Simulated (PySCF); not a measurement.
# C3H5F3 (SMILES CC(F)C(F)F): B2PLYP/6-31+G(d) (spherical functions)

Aim: the vertical singlet–triplet gap of C3H5F3 at B2PLYP/6-31+G* (spherical functions), from 2 runs. The job is set up through a Python script.

Program for the calculation: PySCF 2.14.0.

### 1 The system as given

C3H5F3: 11 atoms, total charge 0, spin state singlet. SMILES: `CC(F)C(F)F`. The coordinates come from a PBE0-D4/def2-TZVP relaxation. This is one conformer, not always the lowest.

Bond lengths: C1–C2 1.504 Å, C2–F3 1.384 Å, C2–C4 1.517 Å, C4–F5 1.357 Å, C4–F6 1.352 Å, C1–H7 1.090 Å, C1–H8 1.090 Å, C1–H9 1.091 Å, C2–H10 1.096 Å, C4–H11 1.094 Å. Some angles: C1–C2–F3 110.1°, C1–C2–C4 113.7°, F3–C2–C4 106.8°, C2–C4–F5 108.9°, C2–C4–F6 111.1°, F5–C4–F6 107.7°, C1–C2–H10 111.4°, F3–C2–H10 107.4°, C4–C2–H10 107.1°, C2–C1–H7 110.5°.

### 2 The energy at B2PLYP/6-31+G(d) (spherical functions)

calc.py

```python
from pyscf import gto, dft, mp

mol = gto.M(
    atom='''
C       -0.101400       1.165700      -0.532000
C        0.121700      -0.321300      -0.508300
F        1.396400      -0.619200      -0.957800
C       -0.010800      -0.936600       0.872500
F       -1.308100      -0.862000       1.263800
F        0.731600      -0.262000       1.779100
H        0.626300       1.670700       0.103400
H       -0.002000       1.536300      -1.552600
H       -1.105300       1.398100      -0.172400
H       -0.586200      -0.841900      -1.162600
H        0.303300      -1.984900       0.887400
''',
    verbose=4,
    charge=0,
    basis='6-31+g*',
    max_memory=1860,
)

mf = dft.RKS(mol, xc='0.53*HF + 0.47*B88, 0.73*LYP')
mf.conv_tol = 1e-10
mf.grids.level = 4
mf.kernel()
if not mf.converged:
    mf = mf.newton().run(mf.mo_coeff, mf.mo_occ)

pt = mp.MP2(mf, frozen=6).run()
energy = mf.e_tot + 0.27 * pt.e_corr
print('PT2 part  %.8f' % (0.27 * pt.e_corr))
print('E = %.10f Eh' % energy)
```

Launch:

```
OMP_NUM_THREADS=1 python calc.py
```

Output:

```text
PySCF version 2.14.0

[INPUT] num. atoms = 11
[INPUT] num. electrons = 50
[INPUT] charge = 0
[INPUT] spin (= nelec alpha-beta = 2S) = 0
[INPUT] symmetry False subgroup None
[INPUT] Mole.unit = angstrom
[INPUT] Symbol           X                Y                Z      unit          X                Y                Z       unit  Magmom
[INPUT]  1 C     -0.101400000000   1.165700000000  -0.532000000000 AA   -0.191618229031   2.202853743405  -1.005334298269 Bohr   0.0
[INPUT]  2 C      0.121700000000  -0.321300000000  -0.508300000000 AA    0.229979669360  -0.607169003823  -0.960547789116 Bohr   0.0
[INPUT]  3 F      1.396400000000  -0.619200000000  -0.957800000000 AA    2.638813560343  -1.170118416331  -1.809979682108 Bohr   0.0
[INPUT]  4 C     -0.010800000000  -0.936600000000   0.872500000000 AA   -0.020409042145  -1.769917488268   1.648786043683 Bohr   0.0
[INPUT]  5 F     -1.308100000000  -0.862000000000   1.263800000000 AA   -2.471950743544  -1.628943919375   2.388235876225 Bohr   0.0
[INPUT]  6 F      0.731600000000  -0.262000000000   1.779100000000 AA    1.382523632732  -0.495108244636   3.362011748214 Bohr   0.0
[INPUT]  7 H      0.626300000000   1.670700000000   0.103400000000 AA    1.183535471815   3.157165436311   0.195397681280 Bohr   0.0
[INPUT]  8 H     -0.002000000000   1.536300000000  -1.552600000000 AA   -0.003779452249   2.903186245169  -2.933988781000 Bohr   0.0
[INPUT]  9 H     -1.105300000000   1.398100000000  -0.172400000000 AA   -2.088714285482   2.642026094754  -0.325788783875 Bohr   0.0
[INPUT] 10 H     -0.586200000000  -0.841900000000  -1.162600000000 AA   -1.107757454220  -1.590960424271  -2.196995592419 Bohr   0.0
[INPUT] 11 H      0.303300000000  -1.984900000000   0.887400000000 AA    0.573153933581  -3.750917384649   1.676942962939 Bohr   0.0

nuclear repulsion = 266.830760109541
number of shells = 58
number of NR pGTOs = 206
number of NR cGTOs = 118
basis = 6-31+g*
ecp = {}

******** <class 'pyscf.dft.rks.RKS'> ********
method = RKS
initial guess = minao
damping factor = 0
level_shift factor = 0
DIIS = <class 'pyscf.scf.diis.CDIIS'>
diis_start_cycle = 1
diis_space = 8
diis_damp = 0
SCF conv_tol = 1e-10
SCF conv_tol_grad = None
SCF max_cycles = 50
direct_scf = True
direct_scf_tol = 1e-13
XC library pyscf.dft.libxc version 7.0.0
    S. Lehtola, C. Steigemann, M. J.T. Oliveira, and M. A.L. Marques.,  SoftwareX 7, 1–5 (2018)
XC functionals = 0.53*HF + 0.47*B88, 0.73*LYP
    A. D. Becke.,  Phys. Rev. A 38, 3098 (1988)
    C. Lee, W. Yang, and R. G. Parr.,  Phys. Rev. B 37, 785 (1988)
    B. Miehlich, A. Savin, H. Stoll, and H. Preuss.,  Chem. Phys. Lett. 157, 200 (1989)
radial grids:
    Treutler-Ahlrichs [JCP 102, 346 (1995); DOI:10.1063/1.469408] (M4) radial grids

becke partition: Becke, JCP 88, 2547 (1988); DOI:10.1063/1.454033
pruning grids: <function nwchem_prune>
grids dens level: 4
symmetrized grids: False
atomic radii adjust function: <function treutler_atomic_radii_adjust>
small_rho_cutoff = 0
Set gradient conv threshold to 1e-05
Initial guess from minao.
tot grids = 250872
init E= -416.891659781372
  HOMO = -0.333048302110108  LUMO = 0.0231151458530836  gap/eV = 9.69170
cycle= 1 E= -416.089635282285  delta_E= 0.802  |g|= 0.769  |ddm|= 2.84
  HOMO = -0.410466424183992  LUMO = 0.0205429619523376  gap/eV = 11.72836
cycle= 2 E= -416.087506126391  delta_E= 0.00213  |g|= 0.839  |ddm|=  1.3
  HOMO = -0.415431801257428  LUMO = 0.0342927663914869  gap/eV = 12.23763
cycle= 3 E= -416.202900481457  delta_E= -0.115  |g|= 0.0498  |ddm|= 0.573
  HOMO = -0.410170424220343  LUMO = 0.0358904402162481  gap/eV = 12.13793
cycle= 4 E= -416.203329330733  delta_E= -0.000429  |g|= 0.0221  |ddm|= 0.0601
  HOMO = -0.412773794715361  LUMO = 0.0359666888178167  gap/eV = 12.21085
cycle= 5 E= -416.203434055527  delta_E= -0.000105  |g|= 0.00519  |ddm|= 0.0242
  HOMO = -0.412863894796672  LUMO = 0.0358856400884822  gap/eV = 12.21110
cycle= 6 E= -416.203438846724  delta_E= -4.79e-06  |g|= 0.00176  |ddm|= 0.00484
  HOMO = -0.412755430582016  LUMO = 0.0358906774138097  gap/eV = 12.20828
cycle= 7 E= -416.203439402024  delta_E= -5.55e-07  |g|= 0.000315  |ddm|= 0.00167
  HOMO = -0.412748639125968  LUMO = 0.0358988999434766  gap/eV = 12.20832
cycle= 8 E= -416.203439431573  delta_E= -2.95e-08  |g|= 9.17e-05  |ddm|= 0.000608
  HOMO = -0.412761315436045  LUMO = 0.0358974262503655  gap/eV = 12.20863
cycle= 9 E= -416.203439433697  delta_E= -2.12e-09  |g|= 2.99e-05  |ddm|= 0.000127
  HOMO = -0.41275793219721  LUMO = 0.03589785495334  gap/eV = 12.20855
cycle= 10 E= -416.2034394339  delta_E= -2.03e-10  |g|= 1.09e-05  |ddm|= 3.93e-05
  HOMO = -0.412757228219415  LUMO = 0.0358980465355274  gap/eV = 12.20853
cycle= 11 E= -416.203439433919  delta_E= -1.91e-11  |g|= 3.01e-06  |ddm|= 1.09e-05
  HOMO = -0.41275776385557  LUMO = 0.0358979796774581  gap/eV = 12.20854
Extra cycle  E= -416.203439433922  delta_E= -2.73e-12  |g|= 2.8e-06  |ddm|= 4.47e-06
converged SCF energy = -416.203439433922

******** <class 'pyscf.mp.mp2.RMP2'> ********
nocc = 19, nmo = 112
frozen orbitals 6
E(RMP2) = -417.307073952724  E_corr = -1.10363451880234
E(SCS-RMP2) = -417.271496379052  E_corr = -1.06805694513026
E_corr(same-spin) = -0.295735935499104
E_corr(oppo-spin) = -0.80789858330324
PT2 part  -0.29798132
E = -416.5014207540 Eh
```

Wall time 27 s (1 thread of Arm Neoverse V2, shared host); peak memory 0.65 GiB.

### 3 The triplet, same level

geometry.xyz

```xyz
11

C     -0.101400     1.165700    -0.532000
C      0.121700    -0.321300    -0.508300
F      1.396400    -0.619200    -0.957800
C     -0.010800    -0.936600     0.872500
F     -1.308100    -0.862000     1.263800
F      0.731600    -0.262000     1.779100
H      0.626300     1.670700     0.103400
H     -0.002000     1.536300    -1.552600
H     -1.105300     1.398100    -0.172400
H     -0.586200    -0.841900    -1.162600
H      0.303300    -1.984900     0.887400
```

calc.py

```python
from pyscf import gto, dft, mp

mol = gto.Mole()
mol.atom = 'geometry.xyz'
mol.spin = 2
mol.verbose = 3
mol.basis = '6-31+g*'
mol.max_memory = 1860
mol.build()

myscf = dft.UKS(mol)
myscf.xc = '0.53*HF + 0.47*B88, 0.73*LYP'
myscf.grids.level = 4
myscf.conv_tol = 1e-10
myscf.kernel()
if not myscf.converged:
    myscf = myscf.newton().run(myscf.mo_coeff, myscf.mo_occ)

pt = mp.MP2(myscf, frozen=6).run()
energy = myscf.e_tot + 0.27 * pt.e_corr
print('PT2 part  %.8f' % (0.27 * pt.e_corr))
print('Final energy', energy)
```

Launch:

```
OMP_NUM_THREADS=1 python calc.py
```

Output:

```text
WARN: HOMO 0.0231151458530832 >= LUMO -0.333048302110106

WARN: HOMO -0.108597705520441 >= LUMO -0.419086076947242

WARN: HOMO -0.0676659234632164 >= LUMO -0.329845987641035

WARN: HOMO -0.0707801408348088 >= LUMO -0.309030614770049

WARN: HOMO -0.0731078842799291 >= LUMO -0.310416791072451

WARN: HOMO -0.0744054360786461 >= LUMO -0.310921420499425

WARN: HOMO -0.0751187489984 >= LUMO -0.309355037780608

WARN: HOMO -0.0759919891724099 >= LUMO -0.309450423499986

WARN: HOMO -0.0755006732811263 >= LUMO -0.309553271746233

WARN: HOMO -0.0754225355558131 >= LUMO -0.309649169121718

WARN: HOMO -0.0754686921246632 >= LUMO -0.30987152867442

WARN: HOMO -0.0754710311740294 >= LUMO -0.310085461685456

WARN: HOMO -0.0756191628787795 >= LUMO -0.310189395365684

WARN: HOMO -0.0757136459212684 >= LUMO -0.310333582239613

WARN: HOMO -0.0758868246147464 >= LUMO -0.310428702075394

WARN: HOMO -0.0758006676058782 >= LUMO -0.310371354729811

WARN: HOMO -0.0758620906989962 >= LUMO -0.310399417557045

WARN: HOMO -0.0758453192390594 >= LUMO -0.310324592398593

WARN: HOMO -0.0758668263866178 >= LUMO -0.310307210030245

WARN: HOMO -0.0761648055208508 >= LUMO -0.310209146611208

WARN: HOMO -0.0761048277732361 >= LUMO -0.310139441463369

WARN: HOMO -0.075891560137304 >= LUMO -0.310092131521258

WARN: HOMO -0.0759257277593273 >= LUMO -0.310057674410785

WARN: HOMO -0.0759325014243917 >= LUMO -0.310044195265186

WARN: HOMO -0.0759513423223868 >= LUMO -0.310033363030877

WARN: HOMO -0.0759390428354854 >= LUMO -0.310029794797769

WARN: HOMO -0.0759469149631649 >= LUMO -0.310029539041622

WARN: HOMO -0.075945456372648 >= LUMO -0.310035346015626

WARN: HOMO -0.0759447558332909 >= LUMO -0.310037117768942

WARN: HOMO -0.0759443443023731 >= LUMO -0.310039284872173

WARN: HOMO -0.0759443332805834 >= LUMO -0.310039912841647

WARN: HOMO -0.0759440033984951 >= LUMO -0.310040022408984

WARN: HOMO -0.0759438901098362 >= LUMO -0.310040249811748

WARN: HOMO -0.0759438261456693 >= LUMO -0.310040734687002

WARN: HOMO -0.0759436774995401 >= LUMO -0.310040980532921

WARN: HOMO -0.0759435090368026 >= LUMO -0.310041700175908

WARN: HOMO -0.0759433690074522 >= LUMO -0.310043100283332

WARN: HOMO -0.0759430627185438 >= LUMO -0.310044331763945

WARN: HOMO -0.0759430126876905 >= LUMO -0.310044619630637

WARN: HOMO -0.0759430407279327 >= LUMO -0.31004463515751

converged SCF energy = -415.858453259756  <S^2> = 2.0054213  2S+1 = 3.003612
E(UMP2) = -417.021065200014  E_corr = -1.16261194025796
E(SCS-UMP2) = -416.972694870617  E_corr = -1.1142416108609
PT2 part  -0.31390522
Final energy -416.1723584836253
```

It took 2.4 min on 1 thread of Arm Neoverse V2, shared host; peak memory 0.68 GiB.

### 4 What came out

At B2PLYP/6-31+G* (spherical functions), 6 core orbitals frozen:

| quantity | value |
| --- | --- |
| singlet: total energy | -416.50142 Eh |
| singlet: dipole moment (SCF part) | 1.66 D |
| singlet: HOMO energy (SCF part's orbitals) | -11.23 eV |
| singlet: LUMO energy (SCF part's orbitals) | 0.98 eV |
| singlet: HOMO–LUMO gap (SCF part's orbitals) | 12.21 eV |
| triplet: total energy | -416.17236 Eh |
| triplet: dipole moment (SCF part) | 5.26 D |
| triplet: HOMO energy (SCF part's orbitals) (highest over α and β) | -2.07 eV |
| triplet: ⟨S²⟩ | 2.005 |
| vertical energy of the triplet above the singlet | 8.954 eV |

**Reading.** At this shape the triplet lies 8.95 eV (206 kcal/mol) above the singlet. Mulliken charges (singlet) run from -0.69 on C1 to +0.53 on C4; in a basis this large or diffuse they mean little.
